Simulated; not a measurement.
# CN (quartet): the correlation ladder at distance N1–C2 = 1.062 Å, 6-31G

How much of the correlation energy of CN (quartet) does each wave-function method recover here?

Computed with an electronic-structure code, Gaussian basis. Level: 6-31G, core rule «outside noble gas», up to 2 orbitals frozen.

The runs, in order: UHF; CCSD(T) on ROHF; CCSD(T) on UHF; BCCD(T) on ROHF; CISD; CCSDT(Q) on ROHF; CCSDT(Q) on UHF; CISDTQ; CCSDTQ on ROHF; CCSDTQ on UHF; CASSCF and MRCISD+Q, 5 electrons in 5 orbitals; CASSCF and NEVPT2, 5 electrons in 5 orbitals; CASSCF and MRCISD+Q, 9 electrons in 8 orbitals; CASSCF and NEVPT2, 9 electrons in 8 orbitals; Full CI.

14 further runs of the same task are left out: 1 for a known fault of the program, 11 that didn't finish, 2 set aside as unsound or not needed.

## 1. What is computed

The geometry derives from a PBE0/def2-TZVP stationary point (not a proven minimum). One bond is set to the value named and the two fragments are kept rigid.

2 atoms, charge 0, spin multiplicity 4.

Atoms are counted from 1 here; the program's logs count them from 0.

Bond lengths: N1–C2 1.062 Å.

In the tables R marks a restricted open-shell determinant and U an unrestricted one; 'pair' is the active space of 5 electrons in 5 orbitals; 'valence' is the active space of 9 electrons in 8 orbitals; energies count from the table's Hartree-Fock row.

## 2. UHF

Contents of in.yaml:

```yaml
crystal:
  periodic: [false, false, false]
  atoms:
    - {symbol: N, position_ang: [0.000000, 0.000000, 0.000000]}
    - {symbol: C, position_ang: [0.000000, 0.000000, 1.062000]}
basis:
  gaussian: {orbitals: 6-31G}
magnetization: {spin_polarized: true, initial_magnetization: 3}
hamiltonian: {xc: hf}
output: {orbitals: {seedname: orbitals}}
```

Run with:

```console
> dft run in.yaml --threads 1 --pin off --events-out ev --progress --plain --max-ram 2393MiB
```

Output:

```text
Functional definition: HF
  name "HF"
  cite "Fock, Z. Phys. 61, 126 (1930) doi:10.1007/BF01340294"
  parent pbe
  exchange = exact_x
  correlation = 0
259 factors; integrals over basis functions are off by at most 1.7e-4 eV
mean field evaluation 1: about -2497.6703 eV, gradient 9.3e0 eV
mean field evaluation 2: about -2497.6825 eV, gradient 9.3e0 eV
mean field evaluation 4: about -2498.6703 eV, gradient 3.1e0 eV
mean field evaluation 8: about -2499.1014 eV, gradient 2.8e-1 eV
mean field evaluation 16: about -2499.1033 eV, gradient 2.5e-5 eV
mean field evaluation 32: about -2499.3684 eV, gradient 1.1e0 eV
mean field evaluation 64: about -2497.3855 eV, gradient 4.4e0 eV
mean field evaluation 96: about -2499.3533 eV, gradient 3.8e0 eV
mean field evaluation 128: about -2499.4652 eV, gradient 1.5e0 eV
mean field -2500.15137533 eV, -91.8788683799 hartree, gradient 4.3e-5 eV, S^2 3.797675; 7 other end points of the search recorded, 0 dependent functions left out
reference -2500.15137533 eV, -91.8788683799 hartree; 8, 5 occupied and 10, 13 virtual orbitals, 259 factors
Total energy: -2500.15137533 eV, -91.8788683799 hartree
```

Run time: 0.21 s. Hardware: 1 thread of Arm Neoverse V1, shared host.

From the report: ⟨S²⟩ of the determinant 3.798 (pure quartet: 3.75).

## 3. CCSD(T) on ROHF

Contents of in.yaml:

```yaml
crystal:
  periodic: [false, false, false]
  atoms:
    - {symbol: N, position_ang: [0.000000, 0.000000, 0.000000]}
    - {symbol: C, position_ang: [0.000000, 0.000000, 1.062000]}
basis:
  gaussian: {orbitals: 6-31G}
magnetization: {spin_polarized: false, initial_magnetization: 3}
correlation: {method: ccsd_t, electrons: outside_noble_gas}
output: {forces: true}
```

Same command.

Output (excerpt; [...] marks lines left out):

```text
Functional definition: HF
  name "HF"
  cite "Fock, Z. Phys. 61, 126 (1930) doi:10.1007/BF01340294"
  parent pbe
[...]
259 factors; integrals over basis functions are off by at most 1.7e-4 eV
[...]
mean field -2500.02016238 eV, -91.8740463931 hartree, gradient 1.7e-6 eV, S^2 3.750000; 14 other end points of the search recorded, 0 dependent functions left out
[...]
determinant -2500.02016238 eV, -91.8740463931 hartree, with singles and doubles -2503.69672369 eV, -92.0091575291 hartree
determinant -2499.09777499 eV, -91.8401492815 hartree, with singles and doubles -2502.91378095 eV, -91.9803849140 hartree
determinant -2499.02596527 eV, -91.8375103229 hartree, with singles and doubles -2502.41179863 eV, -91.9619374040 hartree
determinant -2497.10070479 eV, -91.7667583055 hartree, with singles and doubles -2499.96413140 eV, -91.8719872925 hartree
2 core orbitals not correlated: weight in the atoms' cores, before any rotation towards them, 1.000 or more for the frozen orbitals, at most 0.000 for the correlated occupied ones
reference -2500.02016238 eV, -91.8740463931 hartree; 6, 3 occupied and 10, 13 virtual orbitals, 259 factors
second order -2.82693594 eV of doubles, -0.04168965 eV of singles
cycle   1  -3.68203205 eV  change   -5.5e-3 eV  update   1.1e-2
[...]
cycle  15  -3.76687556 eV  change   -6.1e-7 eV  update   5.4e-7
perturbative correction -0.26451829 eV, -0.0097208677 hartree
[...]
Total energy: -2504.05155623 eV, -92.0221973842 hartree
Atom 0 at     0.000000     0.000000     0.000000 Å, force     0.000000    -0.000000   -40.896683 eV/Å
Atom 1 at     0.000000     0.000000     1.062000 Å, force     0.000000     0.000000    40.896683 eV/Å
Dipole moment:    -0.000000    -0.000000     0.354530 e Å
```

Run time: 1.1 s. Hardware: 1 thread of Arm Neoverse V1, shared host.

From the report: correlation -4.0314 eV; T1 0.029; largest double amplitude 0.44.

## 4. CCSD(T) on UHF

Changes to in.yaml since step 3:

```diff
@@ -7,3 +7,3 @@
   gaussian: {orbitals: 6-31G}
-magnetization: {spin_polarized: false, initial_magnetization: 3}
+magnetization: {spin_polarized: true, initial_magnetization: 3}
 correlation: {method: ccsd_t, electrons: outside_noble_gas}
```

Launched as before.

Output (excerpt; [...] marks lines left out):

```text
Functional definition: HF
  name "HF"
  cite "Fock, Z. Phys. 61, 126 (1930) doi:10.1007/BF01340294"
  parent pbe
[...]
259 factors; integrals over basis functions are off by at most 1.7e-4 eV
[...]
mean field -2500.15137533 eV, -91.8788683799 hartree, gradient 2.6e-6 eV, S^2 3.797675; 15 other end points of the search recorded, 0 dependent functions left out
determinant -2500.15137533 eV, -91.8788683799 hartree, with singles and doubles -2503.67651776 eV, -92.0084149747 hartree
determinant -2499.19828704 eV, -91.8438430315 hartree, with singles and doubles -2502.91829965 eV, -91.9805509732 hartree
determinant -2499.10330654 eV, -91.8403525624 hartree, with singles and doubles -2502.41563933 eV, -91.9620785473 hartree
determinant -2497.23192465 eV, -91.7715805463 hartree, with singles and doubles -2499.96665300 eV, -91.8720799595 hartree
2 core orbitals not correlated: weight in the atoms' cores, before any rotation towards them, 1.000 or more for the frozen orbitals, at most 0.000 for the correlated occupied ones
reference -2500.15137533 eV, -91.8788683799 hartree; 6, 3 occupied and 10, 13 virtual orbitals, 259 factors
second order -2.72244448 eV of doubles, -0.00000000 eV of singles
cycle   1  -3.53244964 eV  change   -7.3e-3 eV  update   1.2e-2
[...]
cycle  15  -3.64104488 eV  change    1.7e-6 eV  update   3.5e-7
perturbative correction -0.26216912 eV, -0.0096345375 hartree
[...]
Total energy: -2504.05458933 eV, -92.0223088487 hartree
Atom 0 at     0.000000     0.000000     0.000000 Å, force     0.000000     0.000000   -40.913966 eV/Å
Atom 1 at     0.000000     0.000000     1.062000 Å, force     0.000000     0.000000    40.913966 eV/Å
Dipole moment:     0.000000    -0.000000     0.353986 e Å
```

Wall time 1.1 s (1 thread of Arm Neoverse V1, shared host).

From the report: ⟨S²⟩ of the determinant 3.798 (pure quartet: 3.75); correlation -3.9032 eV; T1 0.032; largest double amplitude 0.45.

## 5. BCCD(T) on ROHF

Contents of in.yaml:

```yaml
crystal:
  periodic: [false, false, false]
  atoms:
    - {symbol: N, position_ang: [0.000000, 0.000000, 0.000000]}
    - {symbol: C, position_ang: [0.000000, 0.000000, 1.062000]}
basis:
  gaussian: {orbitals: 6-31G}
magnetization: {spin_polarized: false, initial_magnetization: 3}
correlation: {method: bccd_t, electrons: outside_noble_gas}
```

Launched as before.

Output (excerpt; [...] marks lines left out):

```text
Functional definition: HF
  name "HF"
  cite "Fock, Z. Phys. 61, 126 (1930) doi:10.1007/BF01340294"
  parent pbe
[...]
259 factors; integrals over basis functions are off by at most 1.7e-4 eV
[...]
mean field -2500.02016238 eV, -91.8740463931 hartree, gradient 1.7e-6 eV, S^2 3.750000; 14 other end points of the search recorded, 0 dependent functions left out
[...]
determinant -2500.02016238 eV, -91.8740463931 hartree, with singles and doubles -2503.69672369 eV, -92.0091575291 hartree
determinant -2499.09777499 eV, -91.8401492815 hartree, with singles and doubles -2502.91378095 eV, -91.9803849140 hartree
determinant -2499.02596527 eV, -91.8375103229 hartree, with singles and doubles -2502.41179863 eV, -91.9619374040 hartree
determinant -2497.10070479 eV, -91.7667583055 hartree, with singles and doubles -2499.96413140 eV, -91.8719872925 hartree
2 core orbitals not correlated: weight in the atoms' cores, before any rotation towards them, 1.000 or more for the frozen orbitals, at most 0.000 for the correlated occupied ones
reference -2500.02016238 eV, -91.8740463931 hartree; 6, 3 occupied and 10, 13 virtual orbitals, 259 factors
second order -2.82693594 eV of doubles, -0.04168965 eV of singles
cycle   1  -3.66080557 eV  change    1.6e-2 eV  update   1.6e-2
[...]
cycle  14  -3.75068571 eV  change    4.1e-6 eV  update   5.0e-6
perturbative correction -0.27464680 eV, -0.0100930836 hartree
Total energy: -2504.04549490 eV, -92.0219746344 hartree
```

It took 1.1 s on 1 thread of Arm Neoverse V1, shared host.

From the report: correlation -4.0253 eV; largest double amplitude 0.44.

## 6. CISD

Changes to in.yaml since step 5:

```diff
@@ -8,2 +8,2 @@
 magnetization: {spin_polarized: false, initial_magnetization: 3}
-correlation: {method: bccd_t, electrons: outside_noble_gas}
+correlation: {active_space: {ras: {orbitals: [3, 3, 10], electrons: 9, max_holes: 2, max_particles: 2}, fixed_orbitals: true}}
```

The command is unchanged.

Output (excerpt; [...] marks lines left out):

```text
Functional definition: HF
  name "HF"
  cite "Fock, Z. Phys. 61, 126 (1930) doi:10.1007/BF01340294"
  parent pbe
[...]
259 factors; integrals over basis functions are off by at most 1.7e-4 eV
[...]
mean field -2500.02016238 eV, -91.8740463931 hartree, gradient 1.7e-6 eV, S^2 3.750000; 13 other end points of the search recorded, 0 dependent functions left out
reference -2500.02016238 eV, -91.8740463931 hartree; 8, 5 occupied and 10, 13 virtual orbitals, 259 factors
state -2503.65990152 eV, -92.0078043393 hartree
Total energy: -2503.65990152 eV, -92.0078043393 hartree
```

It took 0.84 s on 1 thread of Arm Neoverse V1, shared host.

From the report: 3,231 determinants.

## 7. CCSDT(Q) on ROHF

Changes to in.yaml since step 6:

```diff
@@ -8,2 +8,2 @@
 magnetization: {spin_polarized: false, initial_magnetization: 3}
-correlation: {active_space: {ras: {orbitals: [3, 3, 10], electrons: 9, max_holes: 2, max_particles: 2}, fixed_orbitals: true}}
+correlation: {method: ccsdt_q, electrons: outside_noble_gas}
```

Launched as before.

Output (excerpt; [...] marks lines left out):

```text
Functional definition: HF
  name "HF"
  cite "Fock, Z. Phys. 61, 126 (1930) doi:10.1007/BF01340294"
  parent pbe
[...]
407 factors; integrals over basis functions are off by at most 2.8e-8 eV
[...]
mean field -2500.02030133 eV, -91.8740514993 hartree, gradient 1.8e-6 eV, S^2 3.750000; 15 other end points of the search recorded, 0 dependent functions left out
[...]
determinant -2500.02030133 eV, -91.8740514993 hartree, with singles and doubles -2503.69683990 eV, -92.0091617997 hartree
determinant -2499.09798002 eV, -91.8401568161 hartree, with singles and doubles -2502.91398095 eV, -91.9803922637 hartree
determinant -2499.02614964 eV, -91.8375170985 hartree, with singles and doubles -2502.41198177 eV, -91.9619441343 hartree
determinant -2497.10082506 eV, -91.7667627251 hartree, with singles and doubles -2499.96425997 eV, -91.8719920173 hartree
2 core orbitals not correlated: weight in the atoms' cores, before any rotation towards them, 1.000 or more for the frozen orbitals, at most 0.000 for the correlated occupied ones
reference -2500.02030133 eV, -91.8740514993 hartree; 6, 3 occupied and 10, 13 virtual orbitals, 407 factors
second order -2.82695868 eV of doubles, -0.04169105 eV of singles
cycle   1  -3.20538537 eV  change   -3.3e-1 eV  update   6.2e-2
[...]
cycle  23  -4.23841878 eV  change    3.2e-7 eV  update   1.0e-6
perturbative correction -0.02560808 eV, -0.0009410797 hartree
WARN: these amplitudes may be one of several solutions (largest doubles amplitude 0.96, level shift 0.00 eV)
Total energy: -2504.28432819 eV, -92.0307515962 hartree
```

Run time: 4 s. Hardware: 1 thread of Arm Neoverse V1, shared host.

From the report: correlation -4.2640 eV; T1 0.027; largest double amplitude 0.96. The report flags that the cluster equations may have other roots.

## 8. CCSDT(Q) on UHF

Changes to in.yaml since step 7:

```diff
@@ -7,3 +7,3 @@
   gaussian: {orbitals: 6-31G}
-magnetization: {spin_polarized: false, initial_magnetization: 3}
+magnetization: {spin_polarized: true, initial_magnetization: 3}
 correlation: {method: ccsdt_q, electrons: outside_noble_gas}
```

The command is unchanged.

Output (excerpt; [...] marks lines left out):

```text
Functional definition: HF
  name "HF"
  cite "Fock, Z. Phys. 61, 126 (1930) doi:10.1007/BF01340294"
  parent pbe
[...]
407 factors; integrals over basis functions are off by at most 2.8e-8 eV
[...]
mean field -2500.15151637 eV, -91.8788735631 hartree, gradient 1.1e-6 eV, S^2 3.797675; 15 other end points of the search recorded, 0 dependent functions left out
determinant -2500.15151637 eV, -91.8788735631 hartree, with singles and doubles -2503.67663781 eV, -92.0084193867 hartree
determinant -2499.19849605 eV, -91.8438507123 hartree, with singles and doubles -2502.91849899 eV, -91.9805582986 hartree
determinant -2499.10349588 eV, -91.8403595203 hartree, with singles and doubles -2502.41582105 eV, -91.9620852251 hartree
determinant -2497.23204710 eV, -91.7715850464 hartree, with singles and doubles -2499.96678183 eV, -91.8720846939 hartree
2 core orbitals not correlated: weight in the atoms' cores, before any rotation towards them, 1.000 or more for the frozen orbitals, at most 0.000 for the correlated occupied ones
reference -2500.15151637 eV, -91.8788735631 hartree; 6, 3 occupied and 10, 13 virtual orbitals, 407 factors
second order -2.72246633 eV of doubles, -0.00000000 eV of singles
cycle   1  -3.03918083 eV  change   -3.2e-1 eV  update   6.1e-2
[...]
cycle   6  -4.10866390 eV  change    9.5e-8 eV  update   5.6e-8
perturbative correction -0.02581176 eV, -0.0009485647 hartree
WARN: these amplitudes may be one of several solutions (largest doubles amplitude 0.97, level shift 0.00 eV)
Total energy: -2504.28599204 eV, -92.0308127413 hartree
```

Wall time 7.5 s (1 thread of Arm Neoverse V1, shared host).

From the report: ⟨S²⟩ of the determinant 3.798 (pure quartet: 3.75); correlation -4.1345 eV; T1 0.031; largest double amplitude 0.97. The report flags that the cluster equations may have other roots.

## 9. CISDTQ

Contents of in.yaml:

```yaml
crystal:
  periodic: [false, false, false]
  atoms:
    - {symbol: N, position_ang: [0.000000, 0.000000, 0.000000]}
    - {symbol: C, position_ang: [0.000000, 0.000000, 1.062000]}
basis:
  gaussian: {orbitals: 6-31G}
magnetization: {spin_polarized: false, initial_magnetization: 3}
correlation: {active_space: {ras: {orbitals: [3, 3, 10], electrons: 9, max_holes: 4, max_particles: 4}, fixed_orbitals: true}}
```

Launched as before.

Output (excerpt; [...] marks lines left out):

```text
Functional definition: HF
  name "HF"
  cite "Fock, Z. Phys. 61, 126 (1930) doi:10.1007/BF01340294"
  parent pbe
[...]
259 factors; integrals over basis functions are off by at most 1.7e-4 eV
[...]
mean field -2500.02016238 eV, -91.8740463931 hartree, gradient 1.7e-6 eV, S^2 3.750000; 13 other end points of the search recorded, 0 dependent functions left out
reference -2500.02016238 eV, -91.8740463931 hartree; 8, 5 occupied and 10, 13 virtual orbitals, 259 factors
state -2504.25636739 eV, -92.0297240556 hartree
Total energy: -2504.25636739 eV, -92.0297240556 hartree
```

Run time: 7.5 s. Hardware: 1 thread of Arm Neoverse V1, shared host.

From the report: 180,864 determinants.

## 10. CCSDTQ on ROHF

Changes to in.yaml since step 9:

```diff
@@ -8,2 +8,2 @@
 magnetization: {spin_polarized: false, initial_magnetization: 3}
-correlation: {active_space: {ras: {orbitals: [3, 3, 10], electrons: 9, max_holes: 4, max_particles: 4}, fixed_orbitals: true}}
+correlation: {method: ccsdtq, electrons: outside_noble_gas}
```

Same command.

Output (excerpt; [...] marks lines left out):

```text
Functional definition: HF
  name "HF"
  cite "Fock, Z. Phys. 61, 126 (1930) doi:10.1007/BF01340294"
  parent pbe
[...]
407 factors; integrals over basis functions are off by at most 2.8e-8 eV
[...]
mean field -2500.02030133 eV, -91.8740514993 hartree, gradient 1.8e-6 eV, S^2 3.750000; 15 other end points of the search recorded, 0 dependent functions left out
[...]
determinant -2500.02030133 eV, -91.8740514993 hartree, with singles and doubles -2503.69683990 eV, -92.0091617997 hartree
determinant -2499.09798002 eV, -91.8401568161 hartree, with singles and doubles -2502.91398095 eV, -91.9803922637 hartree
determinant -2499.02614964 eV, -91.8375170985 hartree, with singles and doubles -2502.41198177 eV, -91.9619441343 hartree
determinant -2497.10082506 eV, -91.7667627251 hartree, with singles and doubles -2499.96425997 eV, -91.8719920173 hartree
2 core orbitals not correlated: weight in the atoms' cores, before any rotation towards them, 1.000 or more for the frozen orbitals, at most 0.000 for the correlated occupied ones
reference -2500.02030133 eV, -91.8740514993 hartree; 6, 3 occupied and 10, 13 virtual orbitals, 407 factors
second order -2.82695868 eV of doubles, -0.04169105 eV of singles
cycle   1  -3.20538537 eV  change   -3.3e-1 eV  update   6.2e-2
[...]
cycle  28  -4.24625452 eV  change   -2.3e-7 eV  update   1.5e-7
WARN: these amplitudes may be one of several solutions (largest doubles amplitude 0.97, level shift 0.00 eV)
Total energy: -2504.26655585 eV, -92.0300984746 hartree
```

Run time: 34 s. Hardware: 1 thread of Arm Neoverse V1, shared host; peak memory 0.29 GiB.

From the report: correlation -4.2463 eV; T1 0.027; largest double amplitude 0.97. The report flags that the cluster equations may have other roots.

## 11. CCSDTQ on UHF

Changes to in.yaml since step 10:

```diff
@@ -7,3 +7,3 @@
   gaussian: {orbitals: 6-31G}
-magnetization: {spin_polarized: false, initial_magnetization: 3}
+magnetization: {spin_polarized: true, initial_magnetization: 3}
 correlation: {method: ccsdtq, electrons: outside_noble_gas}
```

The command is unchanged.

Output (excerpt; [...] marks lines left out):

```text
Functional definition: HF
  name "HF"
  cite "Fock, Z. Phys. 61, 126 (1930) doi:10.1007/BF01340294"
  parent pbe
[...]
407 factors; integrals over basis functions are off by at most 2.8e-8 eV
[...]
mean field -2500.15151637 eV, -91.8788735631 hartree, gradient 1.1e-6 eV, S^2 3.797675; 15 other end points of the search recorded, 0 dependent functions left out
determinant -2500.15151637 eV, -91.8788735631 hartree, with singles and doubles -2503.67663781 eV, -92.0084193867 hartree
determinant -2499.19849605 eV, -91.8438507123 hartree, with singles and doubles -2502.91849899 eV, -91.9805582986 hartree
determinant -2499.10349588 eV, -91.8403595203 hartree, with singles and doubles -2502.41582105 eV, -91.9620852251 hartree
determinant -2497.23204710 eV, -91.7715850464 hartree, with singles and doubles -2499.96678183 eV, -91.8720846939 hartree
2 core orbitals not correlated: weight in the atoms' cores, before any rotation towards them, 1.000 or more for the frozen orbitals, at most 0.000 for the correlated occupied ones
reference -2500.15151637 eV, -91.8788735631 hartree; 6, 3 occupied and 10, 13 virtual orbitals, 407 factors
second order -2.72246633 eV of doubles, -0.00000000 eV of singles
cycle   1  -3.03918083 eV  change   -3.2e-1 eV  update   6.1e-2
[...]
cycle  27  -4.11582007 eV  change   -8.1e-7 eV  update   3.5e-7
WARN: these amplitudes may be one of several solutions (largest doubles amplitude 0.98, level shift 0.00 eV)
Total energy: -2504.26733644 eV, -92.0301271610 hartree
```

Run time: 33 s. Hardware: 1 thread of Arm Neoverse V1, shared host; peak memory 0.28 GiB.

From the report: ⟨S²⟩ of the determinant 3.798 (pure quartet: 3.75); correlation -4.1158 eV; T1 0.031; largest double amplitude 0.98. The report flags that the cluster equations may have other roots.

## 12. CASSCF and MRCISD+Q, 5 electrons in 5 orbitals

Contents of in.yaml:

```yaml
crystal:
  periodic: [false, false, false]
  atoms:
    - {symbol: N, position_ang: [0.000000, 0.000000, 0.000000]}
    - {symbol: C, position_ang: [0.000000, 0.000000, 1.062000]}
basis:
  gaussian: {orbitals: 6-31G}
magnetization: {spin_polarized: false, initial_magnetization: 3}
correlation: {method: fic_mrcisd_q, electrons: outside_noble_gas, active_space: {window: {electrons: 5, orbitals: 5}}}
```

The command is unchanged.

Output (excerpt; [...] marks lines left out):

```text
Functional definition: HF
  name "HF"
  cite "Fock, Z. Phys. 61, 126 (1930) doi:10.1007/BF01340294"
  parent pbe
[...]
259 factors; integrals over basis functions are off by at most 1.7e-4 eV
[...]
mean field -2500.02016238 eV, -91.8740463931 hartree, gradient 1.7e-6 eV, S^2 3.750000; 13 other end points of the search recorded, 0 dependent functions left out
reference -2500.02016238 eV, -91.8740463931 hartree; 8, 5 occupied and 10, 13 virtual orbitals, 259 factors
state -2501.49546971 eV, -91.9282629372 hartree
contracted CI cycle   1: correlation 0.00000000 eV, 0.0000000000 hartree, residual 1.42e1 eV
contracted CI cycle   2: correlation -2.48946089 eV, -0.0914860003 hartree, residual 2.26e0 eV
contracted CI cycle   3: correlation -2.58400286 eV, -0.0949603537 hartree, residual 6.43e-1 eV
contracted CI cycle   4: correlation -2.59435865 eV, -0.0953409218 hartree, residual 2.99e-1 eV
contracted CI cycle   5: correlation -2.59795073 eV, -0.0954729282 hartree, residual 2.01e-1 eV
contracted CI cycle   6: correlation -2.59889855 eV, -0.0955077600 hartree, residual 6.41e-2 eV
contracted CI cycle   7: correlation -2.59898822 eV, -0.0955110556 hartree, residual 1.84e-2 eV
contracted CI cycle   8: correlation -2.59899532 eV, -0.0955113164 hartree, residual 5.31e-3 eV
contracted CI cycle   9: correlation -2.59899584 eV, -0.0955113356 hartree, residual 1.42e-3 eV
contracted CI cycle  10: correlation -2.59899588 eV, -0.0955113370 hartree, residual 3.15e-4 eV
state -2501.49546971 eV, -91.9282629372 hartree; corrected -2504.21523227 eV, -92.0282123679 hartree
Total energy: -2504.21523227 eV, -92.0282123679 hartree
```

It took 0.75 s on 1 thread of Arm Neoverse V1, shared host.

From the report: 9 determinants; active occupations 1.46, 1.46, 1.00, 0.54, 0.54.

(Part 1 of 2 ends here.)
